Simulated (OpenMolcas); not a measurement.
**CO (carbon monoxide) at TPSS0/cc-pCVDZ**

Aim: a single-point energy of CO (carbon monoxide). 

The calculation is run with OpenMolcas 26.06.

9 further runs of the same task are left out: 1 that didn't finish, 8 set aside as unsound or not needed.

## 1. The molecule

The species is CO (2 atoms), meant as a singlet with charge 0. As SMILES, `[C-]#[O+]`. Geometry: relaxed at PBE0-D4/def2-TZVP.

Bond lengths: C1–O2 1.123 Å.

## 2. The energy at TPSS0/cc-pCVDZ

Input file input.xyz:

```xyz
2

C      0.479900    -0.155100     0.247200
O     -0.479900     0.155100    -0.247200
```

Input file job.input:

```
* CO Kohn-Sham DFT

&GATEWAY
  BasLib
  $CurrDir
  Coord
  input.xyz
  Basis
  cc-pCVDZ
  Group
  NoSym

&SEWARD

&SCF
  KSDFT
  HYB_MGGA_XC_TPSS0
  Thresholds
  1e-11 1e-08 1e-08 1e-07
  PrOrbitals
  1 1
```

The basis set cc-pCVDZ is read from a file made from the Basis Set Exchange's data (not shown).

Command:

```
export MOLCAS_MEM=1860
pymolcas job.input > job.log
```

What values should one expect? Wanted: total energy; dipole moment; HOMO energy; LUMO energy; HOMO–LUMO gap.

Answer, from the run:

At TPSS0/cc-pCVDZ:

| quantity | value |
| --- | --- |
| total energy | -113.30378 Eh |
| dipole moment | 0.17 D |
| HOMO energy | -10.65 eV |
| LUMO energy | -0.14 eV |
| HOMO–LUMO gap | 10.51 eV |

What this shows: Experiment gives 0.11 D for the dipole moment (NIST CCCBDB), so the computed value is 0.06 D (52 %) too high.

**Sources of the measured values.**

NIST CCCBDB quotes, for the gas: dipole moment 0.11 D.

Time and hardware: the OpenMolcas run behind this (2 atoms in its input) took 3.3 s (wall time) on one thread of Arm Neoverse V1. The host was shared with other jobs, which can slow a run.
